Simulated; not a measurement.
# AlNH (quartet): correlated methods under varied settings at distance N2–H3 = 0.941 Å

Aim: run AlNH (quartet) at one geometry under a spread of methods and options, and see what each costs and gives.

The runs use an electronic-structure code, Gaussian basis; the settings change from run to run.

20 further runs of the same task are left out: 6 for a known fault of the program, 12 that didn't finish, 2 set aside as unsound or not needed.

## Step 1: The system

The geometry derives from a PBE0/def2-TZVP stationary point (not a proven minimum). One bond is set to the value named and the two fragments are kept rigid.

3 atoms, charge 0, spin multiplicity 4.

Atoms are counted from 1 here; the program's logs count them from 0.

Bond lengths: Al1–N2 1.909 Å, N2–H3 0.941 Å. Angles: Al1–N2–H3 108.4°.

## Step 2: CCSD on UHF/6-31G

File in.yaml:

```yaml
crystal:
  periodic: [false, false, false]
  atoms:
    - {symbol: Al, position_ang: [0.000000, -0.033822, 0.689127]}
    - {symbol: N, position_ang: [0.000000, 0.118939, -1.213722]}
    - {symbol: H, position_ang: [0.000000, -0.747456, -1.580927]}
basis:
  gaussian: {orbitals: 6-31G}
magnetization: {spin_polarized: true, initial_magnetization: 3}
correlation: {method: ccsd, electrons: all}
```

The run is started by

```bash
$ dft run in.yaml --threads 1 --pin off --events-out ev --progress --plain --max-ram 2393MiB
```

The program printed (excerpt; [...] marks lines left out):

```text
Functional definition: HF
  name "HF"
  cite "Fock, Z. Phys. 61, 126 (1930) doi:10.1007/BF01340294"
  parent pbe
[...]
302 factors; integrals over basis functions are off by at most 3.2e-4 eV
[...]
mean field -8075.68141715 eV, -296.7758181869 hartree, gradient 7.1e-6 eV, S^2 3.776035; 19 other end points of the search recorded, 0 dependent functions left out
determinant -8075.68141715 eV, -296.7758181869 hartree, with singles and doubles -8078.82138849 eV, -296.8912100054 hartree
determinant -8075.60443363 eV, -296.7729890947 hartree, with singles and doubles -8078.72409984 eV, -296.8876347132 hartree
determinant -8074.76900487 eV, -296.7422876540 hartree, with singles and doubles -8077.93779220 eV, -296.8587384405 hartree
determinant -8074.26892273 eV, -296.7239099744 hartree, with singles and doubles -8077.25888587 eV, -296.8337890929 hartree
determinant -8072.97678128 eV, -296.6764246517 hartree, with singles and doubles -8076.31480558 eV, -296.7990947822 hartree
determinant -8072.97220667 eV, -296.6762565382 hartree, with singles and doubles -8076.28978626 eV, -296.7981753393 hartree
determinant -8072.90753262 eV, -296.6738798107 hartree, with singles and doubles -8076.33175866 eV, -296.7997177965 hartree
determinant -8075.68141715 eV, -296.7758181869 hartree, with singles and doubles -8078.82273046 eV, -296.8912593216 hartree
determinant -8075.60443363 eV, -296.7729890947 hartree, with singles and doubles -8078.73090408 eV, -296.8878847646 hartree
reference -8075.68141715 eV, -296.7758181869 hartree; 12, 9 occupied and 12, 15 virtual orbitals, 302 factors
second order -2.67233576 eV of doubles, -0.00000000 eV of singles
cycle   1  -3.14131359 eV  change   -2.8e-7 eV  update   2.3e-6
Total energy: -8078.82273074 eV, -296.8912593319 hartree
```

It took 2.3 s on 1 thread of Arm Neoverse V2, shared host.

From the report: ⟨S²⟩ of the determinant 3.776 (pure quartet: 3.75); correlation -3.1413 eV; T1 0.017; largest double amplitude 0.05.

## Step 3: MRCISD+Q(relaxed)(9,8)/6-31G

Edit in.yaml of step 2 so:

```diff
@@ -8,3 +8,4 @@
   gaussian: {orbitals: 6-31G}
-magnetization: {spin_polarized: true, initial_magnetization: 3}
-correlation: {method: ccsd, electrons: all}
+magnetization: {spin_polarized: false, initial_magnetization: 3}
+correlation: {method: fic_mrcisd_q_relaxed, electrons: outside_noble_gas, active_space: {window: {electrons: 9, orbitals: 8}, states: [{multiplicity: 4, weights: [0.5, 0.5, 1]}], root: 2}}
+scf: {lower_state_search: full}
```

The command is unchanged.

The program printed (excerpt; [...] marks lines left out):

```text
Functional definition: HF
  name "HF"
  cite "Fock, Z. Phys. 61, 126 (1930) doi:10.1007/BF01340294"
  parent pbe
[...]
514 factors; integrals over basis functions are off by at most 1.0e-7 eV
[...]
mean field -8075.54855783 eV, -296.7709356967 hartree, gradient 1.6e-6 eV, S^2 3.750000; 18 other end points of the search recorded, 0 dependent functions left out
reference -8075.54855783 eV, -296.7709356967 hartree; 12, 9 occupied and 12, 15 virtual orbitals, 514 factors
state -8076.44175614 eV, -296.8037601292 hartree
state -8076.26156484 eV, -296.7971382212 hartree
state -8075.57131799 eV, -296.7717721173 hartree
contracted CI cycle   1: correlation 0.00000000 eV, 0.0000000000 hartree, residual 1.25e1 eV
contracted CI cycle   2: correlation -2.09149253 eV, -0.0768609327 hartree, residual 3.19e0 eV
[...]
contracted CI cycle   8: correlation -2.25669909 eV, -0.0829321620 hartree, residual 2.45e-1 eV
contracted CI cycle   9: correlation -2.25801076 eV, -0.0829803651 hartree, residual 1.27e-1 eV
contracted CI cycle  10: correlation -2.25834760 eV, -0.0829927436 hartree, residual 6.39e-2 eV
contracted CI cycle  11: correlation -2.25843908 eV, -0.0829961055 hartree, residual 2.78e-2 eV
contracted CI cycle  12: correlation -2.25846014 eV, -0.0829968794 hartree, residual 1.53e-2 eV
contracted CI cycle  13: correlation -2.25846545 eV, -0.0829970744 hartree, residual 8.62e-3 eV
contracted CI cycle  14: correlation -2.25846698 eV, -0.0829971306 hartree, residual 4.42e-3 eV
contracted CI cycle  15: correlation -2.25846738 eV, -0.0829971455 hartree, residual 2.29e-3 eV
contracted CI cycle  16: correlation -2.25846750 eV, -0.0829971496 hartree, residual 1.21e-3 eV
state -8075.57131799 eV, -296.7717721173 hartree; corrected -8077.92124919 eV, -296.8581304960 hartree
Total energy: -8077.92124919 eV, -296.8581304960 hartree
```

Wall time 10 s (1 thread of Arm Neoverse V2, shared host).


## Step 4: NEVPT2(5,5)/6-31G

File in.yaml:

```yaml
crystal:
  periodic: [false, false, false]
  atoms:
    - {symbol: Al, position_ang: [0.000000, -0.033822, 0.689127]}
    - {symbol: N, position_ang: [0.000000, 0.118939, -1.213722]}
    - {symbol: H, position_ang: [0.000000, -0.747456, -1.580927]}
basis:
  gaussian: {orbitals: 6-31G}
magnetization: {spin_polarized: false, initial_magnetization: 3}
correlation: {method: sc_nevpt2, electrons: outside_noble_gas, active_space: {window: {electrons: 5, orbitals: 5}}}
output: {forces: true}
```

Launched as before.

The program printed (excerpt; [...] marks lines left out):

```text
Functional definition: HF
  name "HF"
  cite "Fock, Z. Phys. 61, 126 (1930) doi:10.1007/BF01340294"
  parent pbe
[...]
302 factors; integrals over basis functions are off by at most 3.2e-4 eV
[...]
mean field -8075.54846963 eV, -296.7709324557 hartree, gradient 1.4e-6 eV, S^2 3.750000; 13 other end points of the search recorded, 0 dependent functions left out
reference -8075.54846963 eV, -296.7709324557 hartree; 12, 9 occupied and 12, 15 virtual orbitals, 302 factors
state -8076.09469437 eV, -296.7910058446 hartree
state -8076.09469437 eV, -296.7910058446 hartree; corrected -8078.32072688 eV, -296.8728110303 hartree
state -8076.03201990 eV, -296.7887026003 hartree
state -8076.03201990 eV, -296.7887026003 hartree; corrected -8078.25156396 eV, -296.8702693401 hartree
state -8076.09469437 eV, -296.7910058446 hartree; corrected -8078.32072688 eV, -296.8728110303 hartree
the orbitals are reached from a further start. From the first start the search ends at -8076.03201824 eV, -296.7887025391 hartree
[...]
Total energy: -8078.32072688 eV, -296.8728110303 hartree
Atom 0 at     0.000000    -0.033822     0.689127 Å, force     0.000000     0.151511     1.380086 eV/Å
Atom 1 at     0.000000     0.118939    -1.213722 Å, force    -0.000000     4.588424     1.204940 eV/Å
Atom 2 at     0.000000    -0.747456    -1.580927 Å, force     0.000000    -4.739935    -2.585026 eV/Å
Dipole moment:    -0.036339    -0.286946     0.208161 e Å
```

Wall time 1.4 s (1 thread of Arm Neoverse V2, shared host).

From the report: 25 determinants; active occupations 1.97, 1.00, 1.00, 1.00, 0.03.

## Step 5: CCSDT on UHF/def2-mTZVP

File in.yaml:

```yaml
crystal:
  periodic: [false, false, false]
  atoms:
    - {symbol: Al, position_ang: [0.000000, -0.033822, 0.689127]}
    - {symbol: N, position_ang: [0.000000, 0.118939, -1.213722]}
    - {symbol: H, position_ang: [0.000000, -0.747456, -1.580927]}
basis:
  gaussian: {orbitals: def2-mTZVP}
magnetization: {spin_polarized: true, initial_magnetization: 3}
correlation: {method: ccsdt, electrons: outside_noble_gas}
```

The command is unchanged.

The program printed (excerpt; [...] marks lines left out):

```text
Functional definition: HF
  name "HF"
  cite "Fock, Z. Phys. 61, 126 (1930) doi:10.1007/BF01340294"
  parent pbe
[...]
674 factors; integrals over basis functions are off by at most 1.4e-7 eV
[...]
mean field -8077.55225744 eV, -296.8445702993 hartree, gradient 3.4e-6 eV, S^2 3.774124; 18 other end points of the search recorded, 0 dependent functions left out
determinant -8077.55225744 eV, -296.8445702993 hartree, with singles and doubles -8082.44634888 eV, -297.0244248423 hartree
determinant -8077.49279654 eV, -296.8423851517 hartree, with singles and doubles -8082.36087246 eV, -297.0212836421 hartree
determinant -8076.50372028 eV, -296.8060372696 hartree, with singles and doubles -8081.38044037 eV, -296.9852534273 hartree
determinant -8076.05126984 eV, -296.7894100223 hartree, with singles and doubles -8080.82908075 eV, -296.9649913349 hartree
determinant -8074.96786686 eV, -296.7495956973 hartree, with singles and doubles -8080.13306532 eV, -296.9394132394 hartree
determinant -8077.55225744 eV, -296.8445702993 hartree, with singles and doubles -8082.44807385 eV, -297.0244882341 hartree
determinant -8077.49279654 eV, -296.8423851517 hartree, with singles and doubles -8082.36331784 eV, -297.0213735079 hartree
6 core orbitals not correlated: weight in the atoms' cores, before any rotation towards them, 1.000 or more for the frozen orbitals, at most 0.000 for the correlated occupied ones
reference -8077.55225744 eV, -296.8445702993 hartree; 6, 3 occupied and 32, 35 virtual orbitals, 674 factors
second order -4.34577146 eV of doubles, -0.00000000 eV of singles
cycle   1  -4.66818535 eV  change   -3.2e-1 eV  update   6.9e-2
[...]
cycle  24  -5.06943324 eV  change    4.3e-7 eV  update   9.5e-7
Total energy: -8082.62169068 eV, -297.0308685347 hartree
```

Wall time 13 s (1 thread of Arm Neoverse V2, shared host).

From the report: ⟨S²⟩ of the determinant 3.774 (pure quartet: 3.75); correlation -5.0694 eV; T1 0.028; largest double amplitude 0.05.

## Step 6: The runs in one table

Where basis and cores are those of an earlier FCI/6-31G run (-8078.7978 eV), and the state is the same kind, the miss against it is given.

| level | correlated | functions | energy (eV) | from FCI (meV) | time |
| --- | --- | --- | --- | --- | --- |
| CCSD on UHF/6-31G | all | 24 | -8078.8227 |  | 2.3 s |
| MRCISD+Q(relaxed)(9,8)/6-31G (excited root 2 of an average) | outside noble gas | 24 | -8077.9212 |  | 10 s |
| NEVPT2(5,5)/6-31G | outside noble gas | 24 | -8078.3207 | 477.1 | 1.4 s |
| CCSDT on UHF/def2-mTZVP | outside noble gas | 44 | -8082.6217 |  | 13 s |

## Step 7: Outcome

| quantity | value |
| --- | --- |
| runs | 4 |
| quickest | NEVPT2(5,5)/6-31G, 1.4 s |
| slowest | CCSDT on UHF/def2-mTZVP, 13 s |

Total energies in different bases, with other cores or another treatment of relativity can't be set against each other. CCSDT on UHF/def2-mTZVP took 9 times as long as NEVPT2(5,5)/6-31G; the jobs differ in more than the method.
